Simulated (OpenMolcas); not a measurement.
**C3H4 (SMILES C#CC) at HF/ANO-S-MB**

Wanted: a single-point energy of C3H4. 

The calculation is run with OpenMolcas 26.06.

**What was measured.**

From NIST CCCBDB, for the gas: dipole moment 0.78 D.

How close the calculation comes is told at the end.

### 1 The molecule

The species is C3H4 (7 atoms), typed as a singlet with charge 0. SMILES: `C#CC`. Geometry: relaxed at PBE0-D4/def2-TZVP.

Bond lengths: C1–C2 1.200 Å, C2–C3 1.449 Å, C1–H4 1.064 Å, C3–H5 1.093 Å, C3–H6 1.093 Å, C3–H7 1.093 Å. Angles: C1–C2–C3 180.0°, C2–C1–H4 180.0°, C2–C3–H5 110.9°, C2–C3–H6 110.9°, C2–C3–H7 110.9°, H5–C3–H6 108.0°, H5–C3–H7 108.0°, H6–C3–H7 108.0°.

### 2 A single-point energy at HF/ANO-S-MB

Contents of step1.inp:

```
* C3H4 Hartree-Fock

&GATEWAY
  Coord
  7
  angstrom
  C       -1.347190      -0.669570      -0.791960
  C       -0.396330      -0.196990      -0.233110
  C        0.752130       0.373790       0.442180
  H       -2.190260      -1.088470      -1.287720
  H        1.261230       1.096880      -0.199350
  H        0.449670       0.887820       1.357540
  H        1.470770      -0.403460       0.712420
  Basis=ANO-S-MB
  Group=NoSym

&SEWARD

&SCF
  PrOrbitals=0
```

Launch:

```bash
export MOLCAS_MEM=1860
pymolcas step1.inp > step1.log
```

The log of the run:

```text
--- Start Module: gateway ---

                                              &GATEWAY

                       available to each process: 1.9 GB of memory, 1 thread

++    Symmetry information:
      ---------------------

                    Character Table for C1

                             E
                    a        1  x, y, xy, Rz, z, xz, Ry, yz, Rx, I
--

++    Basis set information:
      ----------------------

      Basis set label: C.ANO-S...2S1P.

      Electronic valence basis set:
      ------------------
      Associated Effective Charge   6.000000 au
      Associated Actual Charge      6.000000 au
      Nuclear Model: Point charge

      Shell  nPrim  nBasis  Cartesian Spherical Contaminant
         s      10       2        X
         p       6       1        X

      Basis set label: H.ANO-S...1S.

[... 135 lines left out ...]
      Nuclear repulsion energy =   58.94534377
[... 40 lines left out ...]
++ Convergence information
                                   SCF        iterations: Energy and convergence statistics
[... 13 lines left out ...]
       Convergence after   9 Iterations
[... 3 lines left out ...]
 *                                             SCF/KS-DFT Program, Final results                                             *
 *                                                       Final Results                                                       *
[... 56 lines left out ...]
++    Molecular properties:
      ---------------------

      Charge (e):
                      =   -0.0000
      Dipole Moment (debye):
      Origin of the operator (angstrom)=   -0.2722   -0.1353   -0.1601
                   X=  6.8619E-01               Y=  3.4115E-01               Z=  4.0338E-01           Total=  8.6600E-01
      Quadrupole Moment (debye*angstrom):
      Origin of the operator (angstrom)=   -0.2722   -0.1353   -0.1601
                  XX= -2.1778E+01              XY=  2.1303E+00              XZ=  2.5204E+00              YY= -2.5006E+01
                  YZ=  1.2525E+00              ZZ= -2.4583E+01
      In traceless form (debye*angstrom)
                  XX=  3.0166E+00              XY=  3.1954E+00              XZ=  3.7806E+00              YY= -1.8257E+00
                  YZ=  1.8787E+00              ZZ= -1.1908E+00
--

--- Stop Module: scf /rc=_RC_ALL_IS_WELL_ ---

.##################.
.# Happy landing! #.
.##################.

    Timing: Wall=1.53 User=1.10 System=0.42
```

Wall time 1.8 s (1 thread of Arm Neoverse V1, shared host); peak memory 0.37 GiB.

### 3 Summary of results

At HF/ANO-S-MB:

```
     quantity          value
 total energy  -115.57909 Eh
dipole moment         0.87 D
  HOMO energy      -13.56 eV
  LUMO energy        4.26 eV
HOMO–LUMO gap       17.82 eV
```

In words: Mulliken charges run from -0.74 on C3 to +0.28 on H4; they depend strongly on the basis. Experiment gives 0.78 D for the dipole moment (NIST CCCBDB), so the computed value is 0.09 D (11 %) too high.
